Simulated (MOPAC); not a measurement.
# C6H10 (1-methylcyclopentene): RM1

Aim: a geometry optimisation of C6H10 (1-methylcyclopentene). 

The calculation is run with MOPAC 23.2.5.

1 further run of the same task is left out (it didn't finish).

### Step 1. The molecule

C6H10 has 16 atoms, charge 0, and is taken as a singlet. As SMILES, `CC1=CCCC1`. All atoms were displaced at random from a relaxed shape. The run starts from this shape.

Bond lengths: C1–C2 1.472 Å, C2–C3 1.327 Å, C3–C4 1.496 Å, C4–C5 1.561 Å, C2–C6 1.523 Å, C5–C6 1.518 Å, C1–H7 1.090 Å, C1–H8 1.085 Å, C1–H9 1.085 Å, C3–H10 1.100 Å, C4–H11 1.091 Å, C4–H12 1.121 Å, C5–H13 1.079 Å, C5–H14 1.089 Å, C6–H15 1.083 Å, C6–H16 1.113 Å. Some angles: C1–C2–C3 128.4°, C1–C2–C6 121.5°, C3–C2–C6 110.2°, C2–C3–C4 113.6°, C3–C4–C5 102.2°, C4–C5–C6 105.4°, C2–C6–C5 104.1°, C2–C1–H7 110.2°, C2–C1–H8 112.2°, C2–C1–H9 111.9°.

### Step 2. A geometry optimisation at RM1

Contents of run.mop:

```
RM1 GNORM=0.01 MULLIK GRADIENTS DISP CYCLES=300 EF AUX(PRECISION=9) THREADS=1
C6H10
CC1=CCCC1
C     -0.185060     0.163538     2.194501
C      0.040640     0.030399     0.745744
C      1.195164    -0.028736     0.094041
C      1.039439    -0.185558    -1.385340
C     -0.477384     0.121411    -1.592916
C     -1.120473    -0.082152    -0.232848
H     -0.757082    -0.686821     2.566956
H     -0.765199     1.046661     2.439670
H      0.747492     0.188724     2.748201
H      2.181452     0.000876     0.579328
H      1.698334     0.452893    -1.975473
H      1.277982    -1.236691    -1.693081
H     -0.540816     1.156356    -1.892854
H     -0.891375    -0.490622    -2.392301
H     -1.892808     0.651743    -0.036022
H     -1.581684    -1.089219    -0.128307
```

The run is started by

```
$ mopac run.mop
```

What values should one expect? Wanted: total energy at the end; dipole moment; HOMO energy; LUMO energy; HOMO–LUMO gap; heat of formation.

Answer, from the run:

At RM1:

| quantity | value |
| --- | --- |
| total energy at the end | -32.85910 Eh |
| dipole moment | 0.24 D |
| HOMO energy | -9.05 eV |
| LUMO energy | 1.52 eV |
| HOMO–LUMO gap | 10.57 eV |
| heat of formation | -6.3 kcal/mol |

At the final geometry: Bond lengths: C1–C2 1.474 Å, C2–C3 1.335 Å, C3–C4 1.495 Å, C4–C5 1.539 Å, C2–C6 1.497 Å, C5–C6 1.539 Å, C1–H7 1.101 Å, C1–H8 1.101 Å, C1–H9 1.100 Å, C3–H10 1.086 Å, C4–H11 1.108 Å, C4–H12 1.108 Å, C5–H13 1.107 Å, C5–H14 1.107 Å, C6–H15 1.108 Å, C6–H16 1.108 Å. Some angles: C1–C2–C3 127.3°, C1–C2–C6 120.4°, C3–C2–C6 112.3°, C2–C3–C4 111.9°, C3–C4–C5 104.9°, C4–C5–C6 106.2°, C2–C6–C5 104.7°, C2–C1–H7 111.4°, C2–C1–H8 111.5°, C2–C1–H9 112.8°. The optimisation took 100 steps and changed the energy by -0.128 eV. Mulliken charges run from -0.25 on C1 to +0.16 on H10. The measured heat of formation at 298 K is -0.9 kcal/mol (CRC Handbook of Chemistry and Physics); the method is off by -5.4 kcal/mol.

**Sources of the measured values.**

CRC Handbook of Chemistry and Physics quotes, for the gas at 298.15 K: heat of formation -0.9 kcal/mol.

The MOPAC run behind this (16 atoms in its input) took 0.36 s of wall time on one thread of Arm Neoverse N1. The host was shared with other jobs, which can slow a run.
